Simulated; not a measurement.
# Computed properties of CsCl

CsCl:
```xyz
2
Lattice="4.1402 0.0000 0.0000 0.0000 4.1402 0.0000 0.0000 0.0000 4.1402" Properties=species:S:1:pos:R:3 pbc="T T T"
Cs     0.0000     0.0000     0.0000
Cl     2.0701     2.0701     2.0701
```

Space group Pm-3m (No. 221), CsCl type; conventional cell a = 4.1402 Å, b = 4.1402 Å, c = 4.1402 Å, α = 90.00°, β = 90.00°, γ = 90.00°.

Method: r²SCAN in a plane-wave PAW code. Structure relaxed to zero pressure with the same functional. Other levels are named where they apply.

**Cell and energy**

```yaml
volume_per_atom: 35.48 Å³
density: 3.94 g/cm³
Formation energy from the elements (no fitted shifts): -2.19 eV/atom
```

**Electronic structure**

```yaml
band_gap: 5.91 eV (direct)
valence_band_maximum: at Γ
conduction_band_minimum: at Γ
Electron effective mass, band 1 of 2 at the edge: 1.3 along [100], 0.78 along [110], 0.56 along [111] (mₑ)
Electron effective mass, band 2 of 2 at the edge: 0.36 along [100], 0.44 along [110], 0.56 along [111] (mₑ)
Electron effective mass with spin–orbit coupling, band 1 of 2 at the edge: 1.3 along [100], 0.78 along [110], 0.57 along [111] (mₑ)
Electron effective mass with spin–orbit coupling, band 2 of 2 at the edge: 0.36 along [100], 0.44 along [110], 0.55 along [111] (mₑ)
Hole effective mass, band 1 of 3 at the edge: 4.2 along [100], 4.2 along [110], 3.2 along [111] (mₑ)
Hole effective mass, band 2 of 3 at the edge: 4.2 along [100], 2.8 along [110], 3.2 along [111] (mₑ)
Hole effective mass, band 3 of 3 at the edge: 0.64 along [100], 0.69 along [110], 0.70 along [111] (mₑ)
Hole effective mass with spin–orbit coupling, band 1 of 2 at the edge: 3.8 along [100], 3.3 along [110], 3.2 along [111] (mₑ)
Hole effective mass with spin–orbit coupling, band 2 of 2 at the edge: 0.85 along [100], 0.87 along [110], 0.88 along [111] (mₑ)
HSE06 gap on the r²SCAN cell: 6.53 eV
Gap with spin–orbit coupling: 5.85 eV
```

**Mechanics**

```yaml
Bulk modulus (Birch–Murnaghan fit): 18.3 GPa
Pressure derivative B′: 5.2
Elastic constants (relaxed ions, GPa): C11 = 37.0, C12 = 9.0, C44 = 9.0
mechanical_stability: stable (all eigenvalues of C positive)
hill_bulk_and_shear_moduli: 18.3 and 10.7 GPa
Young's modulus: 27.0 GPa
Poisson's ratio: 0.25
debye_temperature_from_the_elastic_constants: 166 K
```

**Dielectric response**

```yaml
Electronic dielectric constant ε∞ (DFPT): 2.70
Static dielectric constant ε0 (ions relaxed, cell fixed): 7.43
Born charges (a third of the trace): Cs +1.31, Cl -1.31 e
```

**Phonons**

```yaml
Highest zone-centre frequency (without LO–TO term): 95 cm⁻¹
zone_centre_stability: no imaginary mode at Γ
dynamical_stability_on_the_path: stable (no imaginary branch)
zero_point_energy: 15.1 meV/atom
Vibrational entropy at 300 K: 51.0 J/(K·mol of atoms)
```

**Charges**

```yaml
bader_charges: Cs +0.85, Cl -0.85 e
```

Measured values beside these (the calculation is for a static lattice, so differences also hold thermal and zero-point effects unless the basis says static lattice):

| quantity | measured | r²SCAN | basis and source |
|---|---|---|---|
| B₀ (GPa) | 18.2 | 18.3 | room temperature; as given in arXiv:1605.08080 |
| ε∞ | 2.62 | 2.70 | room temperature; 297 K; as given in H. H. Li, Journal of Physical and Chemical Reference Data (1976), doi:10.1063/1.555536 |
| ε0 | 7.20 | 7.43 | room temperature; as given in Jiawang Hong, David Vanderbilt, Physical Review B (2013), arXiv:1307.0132 |
| C11 (GPa) | 36.4 | 37.0 | temperature not stated; as given in Zhong-Li Liu, Ya-Dong Wei, Xiao-Dong Xu et al., Computational Materials Science (2023), arXiv:2002.00005 |
| C12 (GPa) | 8.8 | 9.0 | temperature not stated; as given in Zhong-Li Liu, Ya-Dong Wei, Xiao-Dong Xu et al., Computational Materials Science (2023), arXiv:2002.00005 |
| C44 (GPa) | 8.0 | 9.0 | temperature not stated; as given in Zhong-Li Liu, Ya-Dong Wei, Xiao-Dong Xu et al., Computational Materials Science (2023), arXiv:2002.00005 |
| ω_TO (cm⁻¹) | 106 | 95 | temperature not stated; as given in arXiv:cond-mat/9408044 |
| ΔH_f (eV/atom) | -2.29 | -2.19 | room temperature; 298 K; as given in McBride, Gordon, Reno, NASA TM-4513 (1993) |

The r²SCAN relaxation kept the symmetry of its start. The references are the lowest solids computed at this level, not always the standard phases (solids in place of the gases). Spin–orbit coupling is left out wherever it is not named.

Potentials: the earlier of the program's two PAW sets. The files were generated under PBE; for other functionals the program regenerates the frozen cores, and for LDA and PBEsol the local potential too.
